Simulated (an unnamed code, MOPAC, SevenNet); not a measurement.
# How well does each level of theory give the equilibrium lattice constant a of zinc-blende InP?

Reference value: 5.858 Å (measured, static lattice: zero-point anharmonic expansion removed; as tabulated in Mejia-Rodriguez and Trickey (2018), arXiv:1807.09216).

### Question
Which of these levels comes closest to the reference?
A. PM6 semi-empirical Hartree-Fock (MOPAC) (MOPAC)
B. SevenNet-l3i5 (SevenNet)
C. LDA (unnamed code)
D. PBEsol+SOC (unnamed code)

### Answer
D, PBEsol+SOC (unnamed code)

| level (code) | value (Å) | error (%) |
|---|---|---|
| PM6 semi-empirical Hartree-Fock (MOPAC) (MOPAC) | 5.599 | -4.42 |
| SevenNet-l3i5 (SevenNet) | 5.955 | +1.66 |
| LDA (unnamed code) | 5.827 | -0.53 |
| PBEsol+SOC (unnamed code) | 5.876 | +0.31 |

The best agreement in this table is that of PBEsol+SOC (+0.31 %). PM6 semi-empirical Hartree-Fock (MOPAC) (-4.42 %) misses by most. Within 2 %: SevenNet-l3i5, LDA, PBEsol+SOC.

PM6 semi-empirical Hartree-Fock (MOPAC): the method was fitted mainly to molecules. PM6 semi-empirical Hartree-Fock (MOPAC): the run uses a supercell at the zone centre in place of a k mesh. The unnamed code's density-functional and Hartree–Fock values are scalar-relativistic unless marked +SOC, with PAW data made under PBE.

Machine-learned potentials (SevenNet-l3i5) are trained on DFT data, which may include these solids.

Differences are worked out from the printed values.
